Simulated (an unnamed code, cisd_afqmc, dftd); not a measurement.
Species: CN, charge 0, doublet. CN (SMILES [C]#N, doublet).
B3LYP-D3(BJ)/def2-TZVP minimum from the unnamed code:
```
C
N 1 1.1622
```
Charge 0, spin multiplicity 2.

Wanted: enthalpy of formation at 298 K (by atomisation, with harmonic B3LYP-D3(BJ) thermal terms and the atoms' measured values of the G2/97 table; no spin-orbit terms), in kJ/mol. Radicals and triplets start from unrestricted determinants; spin-orbit coupling is neglected. Cores are frozen in correlated methods. Rows without X2C or -DK are non-relativistic. AFQMC/CISD: phaseless, guided by CISD from CCSD amplitudes; bars are statistical, one sigma. Outlying blocks are dropped, and bars are widened where a walk drifts. Over all cases where full CI ran beside it in this data, AFQMC minus full CI had a median of +0.1 mEh and passed +0.4 mEh in a tenth of the cases. CBS(X,Y): correlation extrapolated as X^-3, Hartree-Fock from the larger set (Q,5: extrapolated as (X+1)exp(-9√X)). A bracket is a step between two methods taken in the basis named. The functionals are non-relativistic, so their misses hold any scalar relativity. Double hybrids freeze cores in their MP2 part. '+ core + X2C': CCSD(T) terms for core correlation (cc-pwCVTZ) and scalar relativity (cc-pVTZ-DK). The UHF reference of CN ([C]#N, doublet) is spin-contaminated (<S^2> up to 0.37 over the pure value in the sets run).

Measured: 104.9 kcal/mol, 438.9 kJ/mol (G2/97 table in ASE (Curtiss et al.)); atomic spin-orbit terms, which the calculations lack, would raise the computed values.

```csv
level,program,enthalpy of formation at 298 K (kJ/mol),error against that value
HF/cc-pVTZ,unnamed code,822.9,384.0
r2SCAN-D3(BJ)/def2-TZVPD,unnamed code + dftd3,452.9,14.0
r2SCANh-D4/def2-TZVPD,unnamed code + dftd4,476.1,37.2
r2SCANh/def2-TZVPD,unnamed code,476.4,37.5
CAM-B3LYP-D3(BJ)/def2-TZVPD,unnamed code + dftd3,460.4,21.5
CAM-B3LYP/def2-TZVPD,unnamed code,461.4,22.5
wB97M-V/def2-TZVPD,unnamed code,462.5,23.6
B2GP-PLYP/def2-TZVPD,unnamed code,465.8,26.9
CCSD/cc-pVDZ,unnamed code,571.7,132.8
CCSD/aug-cc-pVQZ,unnamed code,503.3,64.4
"CCSD(T)/CBS(cc-pVTZ,cc-pVQZ)",unnamed code,454.1,15.2
CCSDT(Q)/cc-pVDZ,unnamed code,533.6,94.7
AFQMC/CISD/cc-pVTZ,cisd_afqmc,484.2 ± 0.8,45.3
"CCSD(T)/CBS(cc-pVQZ,cc-pV5Z) + [AFQMC/CISD - CCSD(T)]/cc-pVQZ + core + X2C",unnamed code + cisd_afqmc,444.3 ± 1.0,5.4
"CCSD(T)/CBS(cc-pVQZ,cc-pV5Z) + [CCSDT(Q) - CCSD(T)]/cc-pVQZ + [CCSDTQ - CCSDT(Q)]/cc-pVDZ + core + X2C",unnamed code,441.0,2.1
```
